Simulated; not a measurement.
# AlBH (doublet): one geometry, many settings at distance B1–Al2 = 3.853 Å, part 2 of 2

Gaussian basis; the settings change from run to run. The steps go on from the part before.

## (6) CCSDT(Q)/6-31G

The input, in.yaml:

```yaml
crystal:
  periodic: [false, false, false]
  atoms:
    - {symbol: B, position_ang: [0.000000, -0.284179, 2.789048]}
    - {symbol: Al, position_ang: [0.000000, 0.152959, -1.039074]}
    - {symbol: H, position_ang: [0.000000, -1.046511, -2.099893]}
basis:
  gaussian: {orbitals: 6-31G}
magnetization: {spin_polarized: false, initial_magnetization: 1}
hamiltonian: {xc: {name: r2SCAN}}
correlation: {method: ccsdt_q, electrons: valence}
```

Launch:

```sh
dft run in.yaml --threads 1 --pin off --events-out ev --progress --plain --max-ram 2393MiB
```

Output:

```text
Functional definition: r2SCAN
  name "r2SCAN"
  cite "Furness, Kaplan, Ning, Perdew & Sun, J. Phys. Chem. Lett. 11, 8208 (2020) doi:10.1021/acs.jpclett.0c02405"
  cite "Furness, Kaplan, Ning, Perdew & Sun, J. Phys. Chem. Lett. 11, 9248 (2020) doi:10.1021/acs.jpclett.0c03077"
  parent r2scan
  parameter k0 = 0.174
  parameter k1 = 0.065
  parameter a1 = 4.9479
  exchange = r2scan_x(k0 = k0, k1 = k1, a1 = a1)
  correlation = r2scan_c
499 factors; integrals over basis functions are off by at most 1.5e-7 eV
mean field evaluation 1: about -7278.8366 eV, gradient 1.1e1 eV
mean field evaluation 2: about -7278.8358 eV, gradient 1.1e1 eV
mean field evaluation 4: about -7279.8541 eV, gradient 5.2e0 eV
mean field evaluation 8: about -7280.0653 eV, gradient 2.0e0 eV
mean field evaluation 16: about -7280.2171 eV, gradient 9.3e-3 eV
mean field evaluation 32: about -7280.0549 eV, gradient 2.8e-1 eV
mean field evaluation 64: about -7280.1505 eV, gradient 1.8e-1 eV
mean field evaluation 96: about -7280.1043 eV, gradient 5.7e-1 eV
mean field evaluation 128: about -7237.7538 eV, gradient 6.2e1 eV
mean field evaluation 160: about -7280.1421 eV, gradient 1.3e-3 eV
mean field -7280.21712901 eV, -267.5430447827 hartree, gradient 5.4e-6 eV, S^2 0.750000; 10 other end points of the search recorded, 0 dependent functions left out
mean field evaluation 192: about -7263.9847 eV, gradient 3.5e-3 eV
mean field evaluation 224: about -7263.9833 eV, gradient 3.8e-2 eV
mean field evaluation 256: about -7263.9606 eV, gradient 1.6e-1 eV
mean field evaluation 288: about -7262.7002 eV, gradient 1.7e0 eV
mean field evaluation 320: about -7263.9758 eV, gradient 1.5e-1 eV
6 core orbitals not correlated: weight in the atoms' cores, before any rotation towards them, 1.000 or more for the frozen orbitals, at most 0.000 for the correlated occupied ones
reference -7263.59964306 eV, -266.9323634378 hartree; 4, 3 occupied and 14, 15 virtual orbitals, 499 factors
second order -1.57201121 eV of doubles, -0.20605308 eV of singles
cycle   1  -2.30458757 eV  change   -5.2e-1 eV  update   9.3e-2
cycle   2  -2.65895477 eV  change   -3.5e-1 eV  update   5.0e-2
cycle   3  -2.77367447 eV  change   -1.1e-1 eV  update   2.4e-2
cycle   4  -2.77644274 eV  change   -2.8e-3 eV  update   5.8e-3
cycle   5  -2.77906661 eV  change   -2.6e-3 eV  update   2.8e-3
cycle   6  -2.78035856 eV  change   -1.3e-3 eV  update   1.8e-3
cycle   7  -2.77988263 eV  change    4.8e-4 eV  update   1.4e-3
cycle   8  -2.77930126 eV  change    5.8e-4 eV  update   1.2e-3
cycle   9  -2.78024223 eV  change   -9.4e-4 eV  update   9.1e-4
cycle  10  -2.78054803 eV  change   -3.1e-4 eV  update   5.9e-4
cycle  11  -2.78074786 eV  change   -2.0e-4 eV  update   3.3e-4
cycle  12  -2.78079760 eV  change   -5.0e-5 eV  update   1.8e-4
cycle  13  -2.78071266 eV  change    8.5e-5 eV  update   1.1e-4
cycle  14  -2.78070384 eV  change    8.8e-6 eV  update   9.1e-5
cycle  15  -2.78071452 eV  change   -1.1e-5 eV  update   7.9e-5
cycle  16  -2.78074183 eV  change   -2.7e-5 eV  update   6.7e-5
cycle  17  -2.78076017 eV  change   -1.8e-5 eV  update   6.0e-5
cycle  18  -2.78076109 eV  change   -9.2e-7 eV  update   5.7e-5
cycle  19  -2.78074675 eV  change    1.4e-5 eV  update   5.4e-5
cycle  20  -2.78072750 eV  change    1.9e-5 eV  update   5.1e-5
cycle  21  -2.78072107 eV  change    6.4e-6 eV  update   4.7e-5
cycle  22  -2.78073395 eV  change   -1.3e-5 eV  update   4.2e-5
cycle  23  -2.78075034 eV  change   -1.6e-5 eV  update   3.8e-5
cycle  24  -2.78075757 eV  change   -7.2e-6 eV  update   3.0e-5
cycle  25  -2.78075521 eV  change    2.4e-6 eV  update   2.5e-5
cycle  26  -2.78074908 eV  change    6.1e-6 eV  update   2.0e-5
cycle  27  -2.78074594 eV  change    3.1e-6 eV  update   1.5e-5
cycle  28  -2.78074775 eV  change   -1.8e-6 eV  update   1.0e-5
cycle  29  -2.78075118 eV  change   -3.4e-6 eV  update   7.6e-6
cycle  30  -2.78075346 eV  change   -2.3e-6 eV  update   5.8e-6
cycle  31  -2.78075403 eV  change   -5.7e-7 eV  update   4.2e-6
cycle  32  -2.78075309 eV  change    9.4e-7 eV  update   2.9e-6
cycle  33  -2.78075205 eV  change    1.0e-6 eV  update   2.4e-6
cycle  34  -2.78075156 eV  change    4.9e-7 eV  update   1.7e-6
cycle  35  -2.78075144 eV  change    1.2e-7 eV  update   1.6e-6
cycle  36  -2.78075166 eV  change   -2.2e-7 eV  update   1.3e-6
cycle  37  -2.78075194 eV  change   -2.7e-7 eV  update   1.3e-6
cycle  38  -2.78075192 eV  change    1.5e-8 eV  update   1.1e-6
cycle  39  -2.78075194 eV  change   -1.4e-8 eV  update   9.5e-7
cycle   1  -2.78075187 eV  update   9.6e-7
cycle   2  -2.78075183 eV  change    3.4e-8 eV  update   9.0e-7
cycle   3  -2.78075165 eV  change    1.8e-7 eV  update   7.4e-7
perturbative correction -0.00158757 eV, -0.0000583420 hartree
Total energy: -7266.38198228 eV, -267.0346125182 hartree
```

It took 15 s on 1 thread of Arm Neoverse V1, shared host.

From the report: correlation -2.7823 eV; T1 0.045; largest double amplitude 0.14. The orbitals are Kohn-Sham ones, so correlation energy and T1 don't compare with those on Hartree-Fock orbitals.

## (7) MP2 on ROHF/6-31++G**

in.yaml, as its differences from that of step 6:

```diff
@@ -7,5 +7,4 @@
 basis:
-  gaussian: {orbitals: 6-31G}
+  gaussian: {orbitals: "6-31++G**"}
 magnetization: {spin_polarized: false, initial_magnetization: 1}
-hamiltonian: {xc: {name: r2SCAN}}
-correlation: {method: ccsdt_q, electrons: valence}
+correlation: {method: mp2, electrons: outside_noble_gas}
```

Same command.

Output:

```text
Functional definition: HF
  name "HF"
  cite "Fock, Z. Phys. 61, 126 (1930) doi:10.1007/BF01340294"
  parent pbe
  exchange = exact_x
  correlation = 0
401 factors; integrals over basis functions are off by at most 7.1e-4 eV
mean field evaluation 1: about -7261.8261 eV, gradient 9.6e0 eV
mean field evaluation 2: about -7261.8347 eV, gradient 9.6e0 eV
mean field evaluation 4: about -7264.1551 eV, gradient 3.0e0 eV
mean field evaluation 8: about -7264.4015 eV, gradient 7.5e-1 eV
mean field evaluation 16: about -7264.4268 eV, gradient 1.3e-1 eV
mean field evaluation 32: about -7260.2867 eV, gradient 1.0e1 eV
mean field evaluation 64: about -7260.0017 eV, gradient 1.1e1 eV
mean field evaluation 96: about -7264.4578 eV, gradient 2.9e-6 eV
mean field evaluation 128: about -7264.4567 eV, gradient 2.8e-2 eV
mean field evaluation 160: about -7264.2442 eV, gradient 1.6e0 eV
mean field evaluation 192: about -7264.4212 eV, gradient 1.2e0 eV
mean field evaluation 224: about -7264.3879 eV, gradient 1.5e0 eV
mean field -7264.45782684 eV, -266.9639011100 hartree, gradient 2.4e-6 eV, S^2 0.750000; 13 other end points of the search recorded, 0 dependent functions left out
mean field evaluation 256: about -7264.5283 eV, gradient 4.3e-1 eV
mean field evaluation 288: about -7264.5363 eV, gradient 4.0e-2 eV
mean field evaluation 320: about -7264.5226 eV, gradient 4.8e-1 eV
mean field evaluation 352: about -7264.5234 eV, gradient 8.6e-2 eV
mean field evaluation 384: about -7264.5234 eV, gradient 1.6e-2 eV
6 core orbitals not correlated: weight in the atoms' cores, before any rotation towards them, 1.000 or more for the frozen orbitals, at most 0.000 for the correlated occupied ones
reference -7264.45782684 eV, -266.9639011100 hartree; 4, 3 occupied and 38, 39 virtual orbitals, 401 factors
second order -2.39863212 eV of doubles, -0.04753857 eV of singles
Total energy: -7266.90399753 eV, -267.0537962247 hartree
```

It took 2.4 s on 1 thread of Arm Neoverse V1, shared host.

## (8) NEVPT2(1,5)/6-31G

in.yaml, as its differences from that of step 7:

```diff
@@ -7,4 +7,4 @@
 basis:
-  gaussian: {orbitals: "6-31++G**"}
+  gaussian: {orbitals: 6-31G}
 magnetization: {spin_polarized: false, initial_magnetization: 1}
-correlation: {method: mp2, electrons: outside_noble_gas}
+correlation: {method: sc_nevpt2, electrons: valence, active_space: {window: {electrons: 1, orbitals: 5}, states: [{multiplicity: 2, weights: [1, 1, 1, 0.5]}]}}
```

Same command.

Output:

```text
Functional definition: HF
  name "HF"
  cite "Fock, Z. Phys. 61, 126 (1930) doi:10.1007/BF01340294"
  parent pbe
  exchange = exact_x
  correlation = 0
499 factors; integrals over basis functions are off by at most 1.5e-7 eV
mean field evaluation 1: about -7260.6117 eV, gradient 1.0e1 eV
mean field evaluation 2: about -7260.6135 eV, gradient 1.0e1 eV
mean field evaluation 4: about -7263.5084 eV, gradient 3.3e0 eV
mean field evaluation 8: about -7263.9367 eV, gradient 2.6e-1 eV
mean field evaluation 16: about -7263.9583 eV, gradient 1.3e-1 eV
mean field evaluation 32: about -7263.8370 eV, gradient 3.7e-2 eV
mean field evaluation 64: about -7263.9414 eV, gradient 5.3e-3 eV
mean field evaluation 96: about -7263.9674 eV, gradient 1.9e-1 eV
mean field evaluation 128: about -7259.4063 eV, gradient 6.1e0 eV
mean field evaluation 160: about -7263.9383 eV, gradient 1.9e-4 eV
mean field evaluation 192: about -7263.9713 eV, gradient 1.8e-6 eV
mean field -7263.97132634 eV, -266.9460225465 hartree, gradient 1.8e-6 eV, S^2 0.750000; 13 other end points of the search recorded, 0 dependent functions left out
reference -7263.97132634 eV, -266.9460225465 hartree; 10, 9 occupied and 14, 15 virtual orbitals, 499 factors
state -7263.94801459 eV, -266.9451658552 hartree
state -7263.91533535 eV, -266.9439649155 hartree
state -7263.80223443 eV, -266.9398085332 hartree
state -7258.88988390 eV, -266.7592829811 hartree
state -7263.94801459 eV, -266.9451658552 hartree; corrected -7265.27512467 eV, -266.9939362513 hartree
state -7263.91533535 eV, -266.9439649155 hartree; corrected -7265.23722421 eV, -266.9925434349 hartree
state -7263.80223443 eV, -266.9398085332 hartree; corrected -7265.13558457 eV, -266.9888082470 hartree
state -7258.88988390 eV, -266.7592829811 hartree; corrected -7261.70405170 eV, -266.8627017403 hartree
WARN: 1 active orbitals are nearly empty or full. The corrections depend on them more than the energy does, and are more stable in an active space without them
Total energy: -7264.71427408 eV, -266.9733253724 hartree
```

It took 1.6 s on 1 thread of Arm Neoverse V1, shared host.

From the report: 3 determinants; active occupations (of the averaged states) 0.29, 0.29, 0.29, 0.14, 0.00. 

## (9) CCSD(T) on ROHF/cc-pVDZ

The input, in.yaml:

```yaml
crystal:
  periodic: [false, false, false]
  atoms:
    - {symbol: B, position_ang: [0.000000, -0.284179, 2.789048]}
    - {symbol: Al, position_ang: [0.000000, 0.152959, -1.039074]}
    - {symbol: H, position_ang: [0.000000, -1.046511, -2.099893]}
basis:
  gaussian: {orbitals: cc-pVDZ}
magnetization: {spin_polarized: false, initial_magnetization: 1}
correlation: {method: ccsd_t, electrons: valence}
```

The command is unchanged.

Output:

```text
Functional definition: HF
  name "HF"
  cite "Fock, Z. Phys. 61, 126 (1930) doi:10.1007/BF01340294"
  parent pbe
  exchange = exact_x
  correlation = 0
357 factors; integrals over basis functions are off by at most 1.2e-3 eV
mean field evaluation 1: about -7262.0411 eV, gradient 1.0e1 eV
mean field evaluation 2: about -7262.0505 eV, gradient 1.0e1 eV
mean field evaluation 4: about -7264.5407 eV, gradient 3.0e0 eV
mean field evaluation 8: about -7264.8463 eV, gradient 8.4e-1 eV
mean field evaluation 16: about -7264.8756 eV, gradient 1.4e-1 eV
mean field evaluation 32: about -7262.0424 eV, gradient 1.0e1 eV
mean field evaluation 64: about -7262.7748 eV, gradient 7.7e0 eV
mean field evaluation 96: about -7264.5548 eV, gradient 2.8e0 eV
mean field evaluation 128: about -7260.9509 eV, gradient 1.1e1 eV
mean field evaluation 160: about -7264.8463 eV, gradient 7.9e-1 eV
mean field evaluation 192: about -7264.7804 eV, gradient 5.6e-1 eV
mean field evaluation 224: about -7262.1477 eV, gradient 8.6e0 eV
mean field evaluation 256: about -7264.7840 eV, gradient 3.4e-2 eV
mean field evaluation 288: about -7261.3981 eV, gradient 5.7e-1 eV
mean field evaluation 320: about -7261.8134 eV, gradient 9.0e-1 eV
mean field evaluation 352: about -7261.7435 eV, gradient 6.9e-1 eV
mean field evaluation 384: about -7261.7183 eV, gradient 6.3e-1 eV
mean field evaluation 416: about -7262.4733 eV, gradient 9.1e0 eV
mean field evaluation 448: about -7261.2028 eV, gradient 4.2e0 eV
mean field evaluation 480: about -7261.4301 eV, gradient 1.4e0 eV
mean field evaluation 512: about -7260.7158 eV, gradient 1.8e-3 eV
mean field evaluation 544: about -7264.7965 eV, gradient 1.5e0 eV
mean field evaluation 576: about -7264.8973 eV, gradient 1.0e-1 eV
mean field evaluation 608: about -7264.8680 eV, gradient 2.3e-1 eV
mean field -7264.91610726 eV, -266.9807426049 hartree, gradient 5.4e-7 eV, S^2 0.750000; 13 other end points of the search recorded, 0 dependent functions left out
mean field evaluation 640: about -7265.0233 eV, gradient 2.3e-2 eV
mean field evaluation 672: about -7265.0232 eV, gradient 1.5e-2 eV
mean field evaluation 704: about -7265.0095 eV, gradient 3.5e-1 eV
mean field evaluation 736: about -7264.9887 eV, gradient 1.3e0 eV
mean field evaluation 768: about -7261.5040 eV, gradient 8.5e0 eV
mean field evaluation 800: about -7265.0034 eV, gradient 1.6e-1 eV
mean field evaluation 832: about -7265.0231 eV, gradient 2.3e-2 eV
mean field evaluation 864: about -7265.0214 eV, gradient 5.3e-2 eV
determinant -7264.91610726 eV, -266.9807426049 hartree, with singles and doubles -7268.63187741 eV, -267.1172946393 hartree
determinant -7264.89536718 eV, -266.9799804210 hartree, with singles and doubles -7268.61329249 eV, -267.1166116559 hartree
determinant -7264.78300239 eV, -266.9758510910 hartree, with singles and doubles -7268.52613228 eV, -267.1134085773 hartree
determinant -7264.91610726 eV, -266.9807426049 hartree, with singles and doubles -7268.63119267 eV, -267.1172694753 hartree
determinant -7264.89536718 eV, -266.9799804210 hartree, with singles and doubles -7268.61244072 eV, -267.1165803539 hartree
determinant -7264.78300239 eV, -266.9758510910 hartree, with singles and doubles -7268.52529509 eV, -267.1133778112 hartree
6 core orbitals not correlated: weight in the atoms' cores, before any rotation towards them, 1.000 or more for the frozen orbitals, at most 0.000 for the correlated occupied ones
reference -7264.91610726 eV, -266.9807426049 hartree; 4, 3 occupied and 27, 28 virtual orbitals, 357 factors
second order -2.47214051 eV of doubles, -0.05938846 eV of singles
cycle   1  -3.71508443 eV  change    9.8e-7 eV  update   3.3e-6
perturbative correction -0.05976555 eV, -0.0021963436 hartree
Total energy: -7268.69095724 eV, -267.1194657830 hartree
```

Run time: 4.8 s. Hardware: 1 thread of Arm Neoverse V1, shared host.

From the report: correlation -3.7748 eV; T1 0.022; largest double amplitude 0.11.

## (10) MRCISD+Q(5,6)/def2-SVP

in.yaml, as its differences from that of step 9:

```diff
@@ -7,4 +7,4 @@
 basis:
-  gaussian: {orbitals: cc-pVDZ}
+  gaussian: {orbitals: def2-SVP}
 magnetization: {spin_polarized: false, initial_magnetization: 1}
-correlation: {method: ccsd_t, electrons: valence}
+correlation: {method: fic_mrcisd_q, electrons: valence, active_space: {window: {electrons: 5, orbitals: 6}}}
```

Launched as before.

Output:

```text
Functional definition: HF
  name "HF"
  cite "Fock, Z. Phys. 61, 126 (1930) doi:10.1007/BF01340294"
  parent pbe
  exchange = exact_x
  correlation = 0
355 factors; integrals over basis functions are off by at most 8.2e-4 eV
mean field evaluation 1: about -7259.2610 eV, gradient 9.6e0 eV
mean field evaluation 2: about -7259.2624 eV, gradient 9.6e0 eV
mean field evaluation 4: about -7261.5886 eV, gradient 2.8e0 eV
mean field evaluation 8: about -7261.8783 eV, gradient 1.7e-1 eV
mean field evaluation 16: about -7261.9279 eV, gradient 3.8e-1 eV
mean field evaluation 32: about -7261.9294 eV, gradient 8.7e-2 eV
mean field evaluation 64: about -7261.9250 eV, gradient 1.5e-1 eV
mean field evaluation 96: about -7260.8961 eV, gradient 3.9e0 eV
mean field evaluation 128: about -7261.9087 eV, gradient 1.3e-6 eV
mean field -7261.92950958 eV, -266.8709871643 hartree, gradient 2.6e-6 eV, S^2 0.750000; 12 other end points of the search recorded, 0 dependent functions left out
reference -7261.92950958 eV, -266.8709871643 hartree; 10, 9 occupied and 27, 28 virtual orbitals, 355 factors
state -7263.27926052 eV, -266.9205895966 hartree
contracted CI cycle   1: correlation 0.00000000 eV, 0.0000000000 hartree, residual 9.79e0 eV
contracted CI cycle   2: correlation -2.03586443 eV, -0.0748166377 hartree, residual 1.91e0 eV
contracted CI cycle   3: correlation -2.14113735 eV, -0.0786853463 hartree, residual 6.42e-1 eV
contracted CI cycle   4: correlation -2.15543888 eV, -0.0792109180 hartree, residual 2.88e-1 eV
contracted CI cycle   5: correlation -2.15787838 eV, -0.0793005678 hartree, residual 1.18e-1 eV
contracted CI cycle   6: correlation -2.15833870 eV, -0.0793174841 hartree, residual 7.05e-2 eV
contracted CI cycle   7: correlation -2.15847084 eV, -0.0793223404 hartree, residual 2.83e-2 eV
contracted CI cycle   8: correlation -2.15849218 eV, -0.0793231245 hartree, residual 1.13e-2 eV
contracted CI cycle   9: correlation -2.15849539 eV, -0.0793232424 hartree, residual 4.43e-3 eV
contracted CI cycle  10: correlation -2.15849582 eV, -0.0793232583 hartree, residual 1.65e-3 eV
contracted CI cycle  11: correlation -2.15849588 eV, -0.0793232606 hartree, residual 5.67e-4 eV
state -7263.27926052 eV, -266.9205895966 hartree; corrected -7265.58284570 eV, -267.0052447906 hartree
state -7263.20872890 eV, -266.9179976074 hartree
contracted CI cycle   1: correlation 0.00000000 eV, 0.0000000000 hartree, residual 9.91e0 eV
contracted CI cycle   2: correlation -2.06946365 eV, -0.0760513864 hartree, residual 2.14e0 eV
contracted CI cycle   3: correlation -2.20426353 eV, -0.0810051906 hartree, residual 8.47e-1 eV
contracted CI cycle   4: correlation -2.22647589 eV, -0.0818214799 hartree, residual 3.43e-1 eV
contracted CI cycle   5: correlation -2.22945865 eV, -0.0819310944 hartree, residual 1.06e-1 eV
contracted CI cycle   6: correlation -2.22978307 eV, -0.0819430165 hartree, residual 4.62e-2 eV
contracted CI cycle   7: correlation -2.22984489 eV, -0.0819452884 hartree, residual 2.25e-2 eV
contracted CI cycle   8: correlation -2.22986340 eV, -0.0819459685 hartree, residual 1.48e-2 eV
contracted CI cycle   9: correlation -2.22987140 eV, -0.0819462626 hartree, residual 8.76e-3 eV
contracted CI cycle  10: correlation -2.22987441 eV, -0.0819463730 hartree, residual 4.71e-3 eV
contracted CI cycle  11: correlation -2.22987516 eV, -0.0819464008 hartree, residual 2.61e-3 eV
contracted CI cycle  12: correlation -2.22987541 eV, -0.0819464097 hartree, residual 1.83e-3 eV
contracted CI cycle  13: correlation -2.22987555 eV, -0.0819464150 hartree, residual 1.45e-3 eV
contracted CI cycle  14: correlation -2.22987563 eV, -0.0819464181 hartree, residual 8.30e-4 eV
state -7263.20872890 eV, -266.9179976074 hartree; corrected -7265.59489096 eV, -267.0056874457 hartree
state -7263.20872890 eV, -266.9179976074 hartree; corrected -7265.59489096 eV, -267.0056874457 hartree
the orbitals are reached from a further start. From the first start the search ends at -7263.27837569 eV, -266.9205570798 hartree
WARN: the results are in doubt because another end's mean lies 0.071 eV lower, and its corrected mean 0.012 eV higher
Total energy: -7265.59489096 eV, -267.0056874457 hartree
In doubt: another end's mean lies 0.071 eV lower, and its corrected mean 0.012 eV higher
```

Wall time 4.4 s (1 thread of Arm Neoverse V1, shared host).

From the report: 152 determinants; active occupations 1.93, 1.88, 1.00, 0.07, 0.06, 0.06. The program marks this result as in doubt; its last lines say why.

## (11) All runs side by side

Where basis and cores are those of an earlier FCI/6-31G run (-7266.4202 eV), and the state is the same kind, the miss against it is given. † marks a result that the program doubts.

```
                                       level         correlated  functions  energy (eV)  from FCI (meV)    time
                                  HF/cc-pVDZ                            37   -7264.9161                  0.63 s
              MRCISD+Q(relaxed)(3,5)/6-31G †  outside noble gas         24   -7266.4699           -49.7   2.2 s
                                  CISD/6-31G  outside noble gas         24   -7266.2253           194.9  0.36 s
                      CCSDT(Q) on ROHF/6-31G  outside noble gas         24   -7266.4195             0.7   3.1 s
         CCSDT(Q)/6-31G (on r2SCAN orbitals)            valence         24   -7266.3820            38.2    15 s
                       MP2 on ROHF/6-31++G**  outside noble gas         48   -7266.9040                   2.4 s
NEVPT2(1,5)/6-31G (mean of several states) †            valence         24   -7264.7143                   1.6 s
                     CCSD(T) on ROHF/cc-pVDZ            valence         37   -7268.6910                   4.8 s
                    MRCISD+Q(5,6)/def2-SVP †            valence         37   -7265.5949                   4.4 s
```

## (12) What came out

What follows sums up all 2 parts.

```
quantity                                      value
    runs                                          9
quickest                         CISD/6-31G, 0.36 s
 slowest  CCSDT(Q)/6-31G (on r2SCAN orbitals), 15 s
```

Total energies in different bases, with other cores or another treatment of relativity can't be set against each other. CCSDT(Q)/6-31G (on r2SCAN orbitals) took 42 times as long as CISD/6-31G; the jobs differ in more than the method. Among the correlated runs with a miss given, it spans -50 to +195 meV. Cores frozen from Kohn-Sham orbitals shift the total energy.
